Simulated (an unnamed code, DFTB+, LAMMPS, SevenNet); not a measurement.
## Ladder of methods for the elastic constant C11 of fcc Sr

Reference value: 15 GPa (measured, temperature not stated, no zero-point or thermal correction; as tabulated in Mehl and Papaconstantopoulos (1996), arXiv:mtrl-th/9602003).

**Question.** What do Lennard-Jones kanhaiya2021, GFN1-xTB, SevenNet-0, PBE, HSE06 give, and how far is each from the reference?

**Answer.** 
```
level (code)                         value (GPa)  cell (Å³/atom)  difference (%)
-----------------------------------  -----------  --------------  --------------
Lennard-Jones kanhaiya2021 (LAMMPS)         40.2           54.89            +168
GFN1-xTB (DFTB+)                            21.0          104.67             +40
SevenNet-0 (SevenNet)                       17.8           54.90           +18.7
PBE (unnamed code)                                14.7           54.78            -2.0
HSE06 (unnamed code)                              15.7           57.26            +4.7
```

The reference's temperature isn't stated, so close values are not ranked against it. Off by more than 25 % (a bound picked here): Lennard-Jones kanhaiya2021 (+168 %), GFN1-xTB (+40 %).

The measured value isn't corrected to a static lattice, so vibrations enter the comparison. A static lattice is as a rule stiffer than a warm one, by over a tenth in soft solids.  GFN1-xTB: the relaxed volume lies over a fifth from the starting cell. GFN1-xTB: the method was fitted mainly to molecules. HSE06: hybrids on metals are sensitive to the k mesh. Each level is taken at its own relaxed cell. K meshes differ between the levels. The unnamed code's density-functional and Hartree–Fock values are scalar-relativistic unless marked +SOC, with PAW data made under PBE.

Lennard-Jones kanhaiya2021 was fitted to each fcc metal's density and (111) surface energy, not to elastic constants: what lies outside such a fit can be far off, as C11 is here. Machine-learned potentials (SevenNet-0) are trained on DFT data, which may include these solids.

Differences are worked out from the printed values.

The unnamed code is a first-principles code.
